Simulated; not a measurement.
# BH4 (doublet): from Hartree-Fock to the top rungs at distance B1–H5 = 1.081 Å, cc-pVDZ

How much of the correlation energy of BH4 (doublet) does each wave-function method recover here?

Computed with an electronic-structure code, Gaussian basis. Level: cc-pVDZ, core rule «outside noble gas», up to 1 orbitals frozen.

To be run: UHF; CCSD(T) on ROHF; CCSD(T) on UHF; BCCD(T) on ROHF; CISD; CCSDT(Q) on ROHF; CCSDT(Q) on UHF; CISDTQ; CCSDTQ on ROHF; CCSDTQ on UHF; CASSCF and MRCISD+Q, 3 electrons in 3 orbitals; CASSCF and NEVPT2, 3 electrons in 3 orbitals; CASSCF and MRCISD+Q, 7 electrons in 8 orbitals; CASSCF and MRCISD+Q(relaxed), 7 electrons in 8 orbitals; CASSCF and NEVPT2, 7 electrons in 8 orbitals; Full CI.

6 further runs of the same task are left out: 6 for a known fault of the program.

## 1. The system

The geometry derives from a PBE0/def2-TZVP stationary point (not a proven minimum). One bond is set to the value named and the two fragments are kept rigid.

5 atoms, charge 0, spin multiplicity 2.

Atoms are counted from 1 here; the program's logs count them from 0.

Bond lengths: B1–H2 1.220 Å, B1–H3 1.220 Å, B1–H4 1.220 Å, B1–H5 1.081 Å. Angles: H2–B1–H3 96.8°, H2–B1–H4 96.8°, H2–B1–H5 139.9°, H3–B1–H4 139.9°, H3–B1–H5 96.8°, H4–B1–H5 96.8°.

In the tables R marks a restricted open-shell determinant and U an unrestricted one; 'valence' is the active space of 7 electrons in 8 orbitals; 'pair' is the active space of 3 electrons in 3 orbitals; energies count from the table's Hartree-Fock row.

## 2. UHF

in.yaml

```yaml
crystal:
  periodic: [false, false, false]
  atoms:
    - {symbol: B, position_ang: [0.003276, -0.006308, -0.006248]}
    - {symbol: H, position_ang: [0.417961, 0.806187, 0.804405]}
    - {symbol: H, position_ang: [-0.421051, -0.814002, 0.804213]}
    - {symbol: H, position_ang: [-0.409536, 0.802338, -0.821691]}
    - {symbol: H, position_ang: [0.377488, -0.726865, -0.719916]}
basis:
  gaussian: {orbitals: cc-pVDZ}
magnetization: {spin_polarized: true, initial_magnetization: 1}
hamiltonian: {xc: hf}
output: {orbitals: {seedname: orbitals}}
```

Started as:

```bash
> dft run in.yaml --threads 1 --pin off --events-out ev --progress --plain --max-ram 3840MiB --backend cpu
```

Standard output:

```text
Functional definition: HF
  name "HF"
  cite "Fock, Z. Phys. 61, 126 (1930) doi:10.1007/BF01340294"
  parent pbe
  exchange = exact_x
  correlation = 0
301 factors; integrals over basis functions are off by at most 8.7e-4 eV
mean field evaluation 1: about -730.3507 eV, gradient 8.1e0 eV
mean field evaluation 2: about -730.3509 eV, gradient 8.1e0 eV
mean field evaluation 4: about -730.8744 eV, gradient 7.0e-1 eV
mean field evaluation 8: about -730.8849 eV, gradient 1.9e-3 eV
mean field -730.88486733 eV, -26.8595234627 hartree, gradient 8.9e-6 eV, S^2 0.767792; 0 other end points of the search recorded, 0 dependent functions left out
reference -730.88486733 eV, -26.8595234627 hartree; 5, 4 occupied and 29, 30 virtual orbitals, 301 factors
Total energy: -730.88486733 eV, -26.8595234627 hartree
```

Wall time 1.2 s (1 thread of AMD EPYC 7R13, shared host).

From the report: ⟨S²⟩ of the determinant 0.768 (pure doublet: 0.75).

## 3. CCSD(T) on ROHF

Changes to in.yaml since step 2:

```diff
@@ -10,4 +10,4 @@
   gaussian: {orbitals: cc-pVDZ}
-magnetization: {spin_polarized: true, initial_magnetization: 1}
-hamiltonian: {xc: hf}
-output: {orbitals: {seedname: orbitals}}
+magnetization: {spin_polarized: false, initial_magnetization: 1}
+correlation: {method: ccsd_t, electrons: outside_noble_gas}
+output: {forces: true}
```

Same command.

Standard output, shortened:

```text
Functional definition: HF
  name "HF"
  cite "Fock, Z. Phys. 61, 126 (1930) doi:10.1007/BF01340294"
  parent pbe
[...]
301 factors; integrals over basis functions are off by at most 8.7e-4 eV
[...]
mean field -730.74077529 eV, -26.8542281782 hartree, gradient 2.3e-6 eV, S^2 0.750000; 1 other end points of the search recorded, 0 dependent functions left out
determinant -730.74077529 eV, -26.8542281782 hartree, with singles and doubles -734.80233491 eV, -27.0034877410 hartree
determinant -727.41354273 eV, -26.7319546367 hartree, with singles and doubles -731.70270455 eV, -26.8895784264 hartree
1 core orbitals not correlated: weight in the atoms' cores, before any rotation towards them, 1.000 or more for the frozen orbitals, at most 0.000 for the correlated occupied ones
reference -730.74077529 eV, -26.8542281782 hartree; 4, 3 occupied and 29, 30 virtual orbitals, 301 factors
second order -3.23437643 eV of doubles, -0.07549258 eV of singles
cycle   1  -4.02912402 eV  change   -2.0e-1 eV  update   1.4e-2
[...]
cycle  10  -4.03397996 eV  change    4.6e-9 eV  update   7.2e-7
perturbative correction -0.08456425 eV, -0.0031076788 hartree
[...]
Total energy: -734.85931950 eV, -27.0055818863 hartree
Atom 0 at     0.003276    -0.006308    -0.006248 Å, force    -1.321450     2.646054     2.621130 eV/Å
Atom 1 at     0.417961     0.806187     0.804405 Å, force     0.047934     0.242115     0.241030 eV/Å
Atom 2 at    -0.421051    -0.814002     0.804213 Å, force    -0.193103    -0.150342     0.369491 eV/Å
Atom 3 at    -0.409536     0.802338    -0.821691 Å, force    -0.189396     0.369952    -0.153881 eV/Å
Atom 4 at     0.377488    -0.726865    -0.719916 Å, force     1.656015    -3.107779    -3.077770 eV/Å
Dipole moment:    -0.002114     0.000730     0.000710 e Å
```

It took 1.2 s on 1 thread of AMD EPYC 7R13, shared host.

From the report: correlation -4.1185 eV; T1 0.017; largest double amplitude 0.05.

## 4. CCSD(T) on UHF

Changes to in.yaml since step 3:

```diff
@@ -10,3 +10,3 @@
   gaussian: {orbitals: cc-pVDZ}
-magnetization: {spin_polarized: false, initial_magnetization: 1}
+magnetization: {spin_polarized: true, initial_magnetization: 1}
 correlation: {method: ccsd_t, electrons: outside_noble_gas}
```

Launched as before.

Standard output, shortened:

```text
Functional definition: HF
  name "HF"
  cite "Fock, Z. Phys. 61, 126 (1930) doi:10.1007/BF01340294"
  parent pbe
[...]
301 factors; integrals over basis functions are off by at most 8.7e-4 eV
[...]
mean field -730.88486733 eV, -26.8595234627 hartree, gradient 3.2e-6 eV, S^2 0.767792; 1 other end points of the search recorded, 0 dependent functions left out
determinant -730.88486733 eV, -26.8595234627 hartree, with singles and doubles -734.79479828 eV, -27.0032107751 hartree
determinant -727.82525732 eV, -26.7470848687 hartree, with singles and doubles -731.68733138 eV, -26.8890134729 hartree
1 core orbitals not correlated: weight in the atoms' cores, before any rotation towards them, 1.000 or more for the frozen orbitals, at most 0.000 for the correlated occupied ones
reference -730.88486733 eV, -26.8595234627 hartree; 4, 3 occupied and 29, 30 virtual orbitals, 301 factors
second order -3.13414374 eV of doubles, -0.00000000 eV of singles
cycle   1  -3.88293375 eV  change   -2.0e-1 eV  update   1.6e-2
[...]
cycle  11  -3.89160914 eV  change   -1.7e-7 eV  update   4.1e-7
perturbative correction -0.08212162 eV, -0.0030179140 hartree
[...]
Total energy: -734.85859809 eV, -27.0055553747 hartree
Atom 0 at     0.003276    -0.006308    -0.006248 Å, force    -1.321357     2.647775     2.622842 eV/Å
Atom 1 at     0.417961     0.806187     0.804405 Å, force     0.047050     0.240742     0.239659 eV/Å
Atom 2 at    -0.421051    -0.814002     0.804213 Å, force    -0.192370    -0.149879     0.368450 eV/Å
Atom 3 at    -0.409536     0.802338    -0.821691 Å, force    -0.188674     0.368908    -0.153407 eV/Å
Atom 4 at     0.377488    -0.726865    -0.719916 Å, force     1.655352    -3.107547    -3.077544 eV/Å
Dipole moment:    -0.002150     0.000696     0.000676 e Å
```

Wall time 1.4 s (1 thread of AMD EPYC 7R13, shared host).

From the report: ⟨S²⟩ of the determinant 0.768 (pure doublet: 0.75); correlation -3.9737 eV; T1 0.015; largest double amplitude 0.05.

## 5. BCCD(T) on ROHF

Changes to in.yaml since step 4:

```diff
@@ -10,4 +10,3 @@
   gaussian: {orbitals: cc-pVDZ}
-magnetization: {spin_polarized: true, initial_magnetization: 1}
-correlation: {method: ccsd_t, electrons: outside_noble_gas}
-output: {forces: true}
+magnetization: {spin_polarized: false, initial_magnetization: 1}
+correlation: {method: bccd_t, electrons: outside_noble_gas}
```

Same command.

Standard output, shortened:

```text
Functional definition: HF
  name "HF"
  cite "Fock, Z. Phys. 61, 126 (1930) doi:10.1007/BF01340294"
  parent pbe
[...]
301 factors; integrals over basis functions are off by at most 8.7e-4 eV
[...]
mean field -730.74077529 eV, -26.8542281782 hartree, gradient 2.3e-6 eV, S^2 0.750000; 1 other end points of the search recorded, 0 dependent functions left out
determinant -730.74077529 eV, -26.8542281782 hartree, with singles and doubles -734.80233491 eV, -27.0034877410 hartree
determinant -727.41354273 eV, -26.7319546367 hartree, with singles and doubles -731.70270455 eV, -26.8895784264 hartree
1 core orbitals not correlated: weight in the atoms' cores, before any rotation towards them, 1.000 or more for the frozen orbitals, at most 0.000 for the correlated occupied ones
reference -730.74077529 eV, -26.8542281782 hartree; 4, 3 occupied and 29, 30 virtual orbitals, 301 factors
second order -3.23437643 eV of doubles, -0.07549258 eV of singles
cycle   1  -4.03139187 eV  change   -2.0e-1 eV  update   1.4e-2
[...]
cycle   9  -4.03333577 eV  change    3.1e-7 eV  update   5.7e-6
perturbative correction -0.08472811 eV, -0.0031137007 hartree
Total energy: -734.85883918 eV, -27.0055642346 hartree
```

It took 1.1 s on 1 thread of AMD EPYC 7R13, shared host.

From the report: correlation -4.1181 eV; largest double amplitude 0.05.

## 6. CISD

Changes to in.yaml since step 5:

```diff
@@ -11,2 +11,2 @@
 magnetization: {spin_polarized: false, initial_magnetization: 1}
-correlation: {method: bccd_t, electrons: outside_noble_gas}
+correlation: {active_space: {ras: {orbitals: [3, 1, 29], electrons: 7, max_holes: 2, max_particles: 2}, fixed_orbitals: true}}
```

The command is unchanged.

Standard output:

```text
Functional definition: HF
  name "HF"
  cite "Fock, Z. Phys. 61, 126 (1930) doi:10.1007/BF01340294"
  parent pbe
  exchange = exact_x
  correlation = 0
301 factors; integrals over basis functions are off by at most 8.7e-4 eV
mean field evaluation 1: about -730.3261 eV, gradient 1.0e1 eV
mean field evaluation 2: about -730.3263 eV, gradient 1.0e1 eV
mean field evaluation 4: about -730.7398 eV, gradient 3.8e-1 eV
mean field evaluation 8: about -730.7408 eV, gradient 2.2e-6 eV
mean field -730.74077529 eV, -26.8542281782 hartree, gradient 2.3e-6 eV, S^2 0.750000; 0 other end points of the search recorded, 0 dependent functions left out
reference -730.74077529 eV, -26.8542281782 hartree; 5, 4 occupied and 29, 30 virtual orbitals, 301 factors
state -734.62332711 eV, -26.9969093256 hartree
Total energy: -734.62332711 eV, -26.9969093256 hartree
```

Run time: 0.49 s. Hardware: 1 thread of AMD EPYC 7R13, shared host.

From the report: 10,342 determinants.

## 7. CCSDT(Q) on ROHF

Changes to in.yaml since step 6:

```diff
@@ -11,2 +11,2 @@
 magnetization: {spin_polarized: false, initial_magnetization: 1}
-correlation: {active_space: {ras: {orbitals: [3, 1, 29], electrons: 7, max_holes: 2, max_particles: 2}, fixed_orbitals: true}}
+correlation: {method: ccsdt_q, electrons: outside_noble_gas}
```

Launched as before.

Standard output, shortened:

```text
Functional definition: HF
  name "HF"
  cite "Fock, Z. Phys. 61, 126 (1930) doi:10.1007/BF01340294"
  parent pbe
[...]
634 factors; integrals over basis functions are off by at most 1.9e-7 eV
[...]
mean field -730.74078639 eV, -26.8542285860 hartree, gradient 2.3e-6 eV, S^2 0.750000; 1 other end points of the search recorded, 0 dependent functions left out
determinant -730.74078639 eV, -26.8542285860 hartree, with singles and doubles -734.80234545 eV, -27.0034881283 hartree
determinant -727.41355369 eV, -26.7319550395 hartree, with singles and doubles -731.70271709 eV, -26.8895788872 hartree
1 core orbitals not correlated: weight in the atoms' cores, before any rotation towards them, 1.000 or more for the frozen orbitals, at most 0.000 for the correlated occupied ones
reference -730.74078639 eV, -26.8542285860 hartree; 4, 3 occupied and 29, 30 virtual orbitals, 634 factors
second order -3.23438945 eV of doubles, -0.07549279 eV of singles
cycle   1  -3.85612218 eV  change   -5.4e-1 eV  update   5.3e-2
[...]
cycle  14  -4.13605999 eV  change    6.4e-9 eV  update   2.0e-7
perturbative correction -0.00287679 eV, -0.0001057200 hartree
Total energy: -734.87972317 eV, -27.0063317071 hartree
```

It took 7.5 s on 1 thread of AMD EPYC 7R13, shared host.

From the report: correlation -4.1389 eV; T1 0.017; largest double amplitude 0.05.

## 8. CCSDT(Q) on UHF

Changes to in.yaml since step 7:

```diff
@@ -10,3 +10,3 @@
   gaussian: {orbitals: cc-pVDZ}
-magnetization: {spin_polarized: false, initial_magnetization: 1}
+magnetization: {spin_polarized: true, initial_magnetization: 1}
 correlation: {method: ccsdt_q, electrons: outside_noble_gas}
```

The command is unchanged.

Standard output, shortened:

```text
Functional definition: HF
  name "HF"
  cite "Fock, Z. Phys. 61, 126 (1930) doi:10.1007/BF01340294"
  parent pbe
[...]
634 factors; integrals over basis functions are off by at most 1.9e-7 eV
[...]
mean field -730.88487878 eV, -26.8595238836 hartree, gradient 3.1e-6 eV, S^2 0.767792; 1 other end points of the search recorded, 0 dependent functions left out
determinant -730.88487878 eV, -26.8595238836 hartree, with singles and doubles -734.79480846 eV, -27.0032111490 hartree
determinant -727.82526895 eV, -26.7470852961 hartree, with singles and doubles -731.68734320 eV, -26.8890139070 hartree
1 core orbitals not correlated: weight in the atoms' cores, before any rotation towards them, 1.000 or more for the frozen orbitals, at most 0.000 for the correlated occupied ones
reference -730.88487878 eV, -26.8595238836 hartree; 4, 3 occupied and 29, 30 virtual orbitals, 634 factors
second order -3.13415612 eV of doubles, -0.00000000 eV of singles
cycle   1  -3.68291535 eV  change   -5.5e-1 eV  update   5.6e-2
[...]
cycle  14  -3.99207225 eV  change   -9.9e-8 eV  update   3.1e-7
perturbative correction -0.00286457 eV, -0.0001052711 hartree
Total energy: -734.87981560 eV, -27.0063351040 hartree
```

Run time: 6.5 s. Hardware: 1 thread of AMD EPYC 7R13, shared host.

From the report: ⟨S²⟩ of the determinant 0.768 (pure doublet: 0.75); correlation -3.9949 eV; T1 0.016; largest double amplitude 0.05.

## 9. CISDTQ

Changes to in.yaml since step 8:

```diff
@@ -10,3 +10,3 @@
   gaussian: {orbitals: cc-pVDZ}
-magnetization: {spin_polarized: true, initial_magnetization: 1}
-correlation: {method: ccsdt_q, electrons: outside_noble_gas}
+magnetization: {spin_polarized: false, initial_magnetization: 1}
+correlation: {active_space: {ras: {orbitals: [3, 1, 29], electrons: 7, max_holes: 4, max_particles: 4}, fixed_orbitals: true}}
```

Started as:

```bash
> dft run in.yaml --threads 2 --pin off --events-out ev --progress --plain --max-ram 34560MiB --backend cuda --devices 0, --max-vram 37GiB
```

Standard output:

```text
Functional definition: HF
  name "HF"
  cite "Fock, Z. Phys. 61, 126 (1930) doi:10.1007/BF01340294"
  parent pbe
  exchange = exact_x
  correlation = 0
301 factors; integrals over basis functions are off by at most 8.7e-4 eV
mean field evaluation 1: about -730.3261 eV, gradient 1.0e1 eV
mean field evaluation 2: about -730.3263 eV, gradient 1.0e1 eV
mean field evaluation 4: about -730.7399 eV, gradient 3.8e-1 eV
mean field evaluation 8: about -730.7408 eV, gradient 2.2e-6 eV
mean field -730.74077529 eV, -26.8542281782 hartree, gradient 2.3e-6 eV, S^2 0.750000; 0 other end points of the search recorded, 0 dependent functions left out
reference -730.74077529 eV, -26.8542281782 hartree; 5, 4 occupied and 29, 30 virtual orbitals, 301 factors
state -734.87508755 eV, -27.0061613513 hartree
Total energy: -734.87508755 eV, -27.0061613513 hartree
```

It took 2.6 s on 1 × H100 (card shared with other runs) with 2 threads of AMD EPYC 7R13, shared host; peak host memory 0.88 GiB.

From the report: 3,455,607 determinants.

## 10. CCSDTQ on ROHF

Changes to in.yaml since step 9:

```diff
@@ -11,2 +11,2 @@
 magnetization: {spin_polarized: false, initial_magnetization: 1}
-correlation: {active_space: {ras: {orbitals: [3, 1, 29], electrons: 7, max_holes: 4, max_particles: 4}, fixed_orbitals: true}}
+correlation: {method: ccsdtq, electrons: outside_noble_gas}
```

Launched as before.

Standard output, shortened:

```text
Functional definition: HF
  name "HF"
  cite "Fock, Z. Phys. 61, 126 (1930) doi:10.1007/BF01340294"
  parent pbe
[...]
634 factors; integrals over basis functions are off by at most 1.9e-7 eV
[...]
mean field -730.74078639 eV, -26.8542285860 hartree, gradient 2.3e-6 eV, S^2 0.750000; 1 other end points of the search recorded, 0 dependent functions left out
determinant -730.74078639 eV, -26.8542285860 hartree, with singles and doubles -734.80234504 eV, -27.0034881134 hartree
determinant -727.41355369 eV, -26.7319550395 hartree, with singles and doubles -731.70271646 eV, -26.8895788639 hartree
1 core orbitals not correlated: weight in the atoms' cores, before any rotation towards them, 1.000 or more for the frozen orbitals, at most 0.000 for the correlated occupied ones
reference -730.74078639 eV, -26.8542285860 hartree; 4, 3 occupied and 29, 30 virtual orbitals, 634 factors
second order -3.23438945 eV of doubles, -0.07549279 eV of singles
cycle   1  -3.85612368 eV  change   -5.4e-1 eV  update   5.3e-2
[...]
cycle  14  -4.13937445 eV  change    6.6e-7 eV  update   3.4e-7
Total energy: -734.88016084 eV, -27.0063477912 hartree
```

It took 7.5 s on 1 × H100 (card shared with other runs) with 2 threads of AMD EPYC 7R13, shared host; peak host memory 0.85 GiB.

From the report: correlation -4.1394 eV; T1 0.017; largest double amplitude 0.05.

## 11. CCSDTQ on UHF

Changes to in.yaml since step 10:

```diff
@@ -10,3 +10,3 @@
   gaussian: {orbitals: cc-pVDZ}
-magnetization: {spin_polarized: false, initial_magnetization: 1}
+magnetization: {spin_polarized: true, initial_magnetization: 1}
 correlation: {method: ccsdtq, electrons: outside_noble_gas}
```

Same command.

Standard output, shortened:

```text
Functional definition: HF
  name "HF"
  cite "Fock, Z. Phys. 61, 126 (1930) doi:10.1007/BF01340294"
  parent pbe
[...]
634 factors; integrals over basis functions are off by at most 1.9e-7 eV
[...]
mean field -730.88487878 eV, -26.8595238836 hartree, gradient 3.1e-6 eV, S^2 0.767792; 1 other end points of the search recorded, 0 dependent functions left out
determinant -730.88487878 eV, -26.8595238836 hartree, with singles and doubles -734.79480769 eV, -27.0032111208 hartree
determinant -727.82526895 eV, -26.7470852961 hartree, with singles and doubles -731.68734248 eV, -26.8890138807 hartree
1 core orbitals not correlated: weight in the atoms' cores, before any rotation towards them, 1.000 or more for the frozen orbitals, at most 0.000 for the correlated occupied ones
reference -730.88487878 eV, -26.8595238836 hartree; 4, 3 occupied and 29, 30 virtual orbitals, 634 factors
second order -3.13415612 eV of doubles, -0.00000000 eV of singles
cycle   1  -3.68291674 eV  change   -5.5e-1 eV  update   5.6e-2
[...]
cycle  14  -3.99540004 eV  change    8.0e-7 eV  update   5.2e-7
Total energy: -734.88027882 eV, -27.0063521270 hartree
```

Wall time 8 s (1 × H100 (card shared with other runs) with 2 threads of AMD EPYC 7R13, shared host); peak host memory 0.85 GiB.

From the report: ⟨S²⟩ of the determinant 0.768 (pure doublet: 0.75); correlation -3.9954 eV; T1 0.016; largest double amplitude 0.05.

## 12. CASSCF and MRCISD+Q, 3 electrons in 3 orbitals

Changes to in.yaml since step 11:

```diff
@@ -10,3 +10,3 @@
   gaussian: {orbitals: cc-pVDZ}
-magnetization: {spin_polarized: true, initial_magnetization: 1}
-correlation: {method: ccsdtq, electrons: outside_noble_gas}
+magnetization: {spin_polarized: false, initial_magnetization: 1}
+correlation: {method: fic_mrcisd_q, electrons: outside_noble_gas, active_space: {window: {electrons: 3, orbitals: 3}}}
```

Started as:

```bash
> dft run in.yaml --threads 1 --pin off --events-out ev --progress --plain --max-ram 3840MiB --backend cpu
```

Standard output, shortened:

```text
Functional definition: HF
  name "HF"
  cite "Fock, Z. Phys. 61, 126 (1930) doi:10.1007/BF01340294"
  parent pbe
[...]
301 factors; integrals over basis functions are off by at most 8.7e-4 eV
[...]
mean field -730.74077529 eV, -26.8542281782 hartree, gradient 2.3e-6 eV, S^2 0.750000; 0 other end points of the search recorded, 0 dependent functions left out
reference -730.74077529 eV, -26.8542281782 hartree; 5, 4 occupied and 29, 30 virtual orbitals, 301 factors
state -731.12441936 eV, -26.8683268374 hartree
contracted CI cycle   1: correlation 0.00000000 eV, 0.0000000000 hartree, residual 1.51e1 eV
contracted CI cycle   2: correlation -3.42678766 eV, -0.1259321238 hartree, residual 2.43e0 eV
contracted CI cycle   3: correlation -3.52526762 eV, -0.1295511956 hartree, residual 6.82e-1 eV
contracted CI cycle   4: correlation -3.53337556 eV, -0.1298491569 hartree, residual 2.26e-1 eV
contracted CI cycle   5: correlation -3.53425125 eV, -0.1298813379 hartree, residual 8.13e-2 eV
contracted CI cycle   6: correlation -3.53437351 eV, -0.1298858308 hartree, residual 3.06e-2 eV
contracted CI cycle   7: correlation -3.53439219 eV, -0.1298865173 hartree, residual 1.15e-2 eV
contracted CI cycle   8: correlation -3.53439483 eV, -0.1298866144 hartree, residual 4.25e-3 eV
contracted CI cycle   9: correlation -3.53439518 eV, -0.1298866272 hartree, residual 1.57e-3 eV
contracted CI cycle  10: correlation -3.53439523 eV, -0.1298866291 hartree, residual 6.71e-4 eV
state -731.12441936 eV, -26.8683268374 hartree; corrected -734.89343518 eV, -27.0068356140 hartree
Total energy: -734.89343518 eV, -27.0068356140 hartree
```

It took 0.55 s on 1 thread of AMD EPYC 7R13, shared host.

From the report: 9 determinants; active occupations 1.98, 1.00, 0.02.

(Part 1 of 2 ends here.)
